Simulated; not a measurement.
Ge (diamond): measured values beside static-lattice DFT from the program (plane waves, PAW), each functional on its own relaxed cell.

Basis and source of the measured values:
- a, V: static lattice; 0 K; static lattice: zero-point anharmonic expansion removed; as given in Daniel Mejia-Rodriguez, S. B. Trickey, Physical review. B. (2018), arXiv:1807.09216
- B₀: static lattice; 0 K; low-temperature value with the zero-point effect removed; as given in arXiv:2110.11888
- gap: static lattice; measured zero-point renormalisation of 52 meV added back; as given in Anna Miglio, Véronique Brousseau-Couture, Emile Godbout et al., npj Computational Materials (2020), arXiv:2011.12765
- K_Hill, G_Hill: temperature not stated; as given in Cormac Toher, Corey Oses, Jose J. Plata et al., Physical Review Materials (2017), arXiv:1611.05714
- C11, C12, C44: 0 K or low temperature; as given in arXiv:2110.11888

```json
[
 {"quantity": "a (Å)", "measured": "…", "LDA": "5.621", "PBE": "5.762", "PBEsol": "5.675", "r²SCAN": "5.672", "r²SCAN+D4": "5.654"},
 {"quantity": "V (Å³/atom)", "measured": "…", "LDA": "22.21", "PBE": "23.91", "PBEsol": "22.85", "r²SCAN": "22.81", "r²SCAN+D4": "22.60"},
 {"quantity": "B₀ (GPa)", "measured": "…", "LDA": "71.7", "PBE": "58.5", "PBEsol": "67.1", "r²SCAN": "71.0", "r²SCAN+D4": "72.8"},
 {"quantity": "gap (eV)", "measured": "…", "LDA": "0.00", "PBE": "0.00", "PBEsol": "0.00", "r²SCAN": "0.37", "r²SCAN+D4": "0.46"},
 {"quantity": "K_Hill (GPa)", "measured": "…", "LDA": "71.7", "PBE": "–", "PBEsol": "67.2", "r²SCAN": "72.0", "r²SCAN+D4": "73.8"},
 {"quantity": "G_Hill (GPa)", "measured": "…", "LDA": "50.2", "PBE": "–", "PBEsol": "47.4", "r²SCAN": "55.8", "r²SCAN+D4": "56.4"},
 {"quantity": "C11 (GPa)", "measured": "…", "LDA": "121", "PBE": "–", "PBEsol": "114", "r²SCAN": "128", "r²SCAN+D4": "130"},
 {"quantity": "C12 (GPa)", "measured": "…", "LDA": "47.1", "PBE": "–", "PBEsol": "43.8", "r²SCAN": "44.2", "r²SCAN+D4": "45.9"},
 {"quantity": "C44 (GPa)", "measured": "…", "LDA": "61.6", "PBE": "–", "PBEsol": "58.0", "r²SCAN": "67.7", "r²SCAN+D4": "68.7"}
]
```

Problem. Some entries are withheld; supply them.

Solution. 
- a (Å), measured: 5.644
- V (Å³/atom), measured: 22.47
- B₀ (GPa), measured: 77.3
- gap (eV), measured: 0.79
- K_Hill (GPa), measured: 75.8
- G_Hill (GPa), measured: 55.3
- C11 (GPa), measured: 131
- C12 (GPa), measured: 49.0
- C44 (GPa), measured: 68.0

Errors where the measurement is reduced to the static lattice: a: LDA -0.4 %, PBE 2.1 %, PBEsol 0.6 %, r²SCAN 0.5 %, r²SCAN+D4 0.2 %; V: LDA -1.2 %, PBE 6.4 %, PBEsol 1.7 %, r²SCAN 1.5 %, r²SCAN+D4 0.6 %; B₀: LDA -7.2 %, PBE -24.3 %, PBEsol -13.1 %, r²SCAN -8.1 %, r²SCAN+D4 -5.8 %; gap: LDA -100.0 %, PBE -100.0 %, PBEsol -100.0 %, r²SCAN -53.4 %, r²SCAN+D4 -42.0 %.

Where the basis is not the static lattice, differences also hold thermal and zero-point effects, which the calculations leave out.

All cells were relaxed under the symmetry of their starts (and spin orders); stability against distortions was not tested throughout. Spin–orbit coupling is left out wherever it is not named.

Potentials: the earlier of the program's two PAW sets. The files were generated under PBE; for other functionals the program regenerates the frozen cores, and for LDA and PBEsol the local potential too.

The program is a plane-wave DFT code.
